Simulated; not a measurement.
System: chalcopyrite AgInSe2. Method: PBEsol (PAW).

Settings: plane-wave cutoff 520 eV, 8×8×8 k mesh, Fermi–Dirac smearing 0.01 eV, no spin polarisation, scalar-relativistic PAW data made under PBE.

Computed at the level's own relaxed cell.

**Question.** Give the computed band gap, lattice parameter a, c axis length and bulk modulus B0.

**Answer.** 
* **band gap**: 0.08 eV (on the SCF k mesh)
* **lattice parameter a**: 6.062 Å
* **c axis length**: 11.881 Å
* **bulk modulus B0**: 54.2 GPa

Measured, for comparison: band gap 1.24 eV (temperature not stated, not corrected to a static lattice, direct or pseudo-direct at Γ; as tabulated in Ghosh et al. (2024), arXiv:2401.16805).

Note: the relaxation could not lower the start's symmetry, so the cell can be a saddle point above a distorted one; the bulk modulus is −V dP/dV from two relaxed cells at ±2 % in volume.

Spin–orbit coupling is not included; it can close the smallest gap of 0.08 eV.

The computed numbers hold no vibrational or temperature effects.
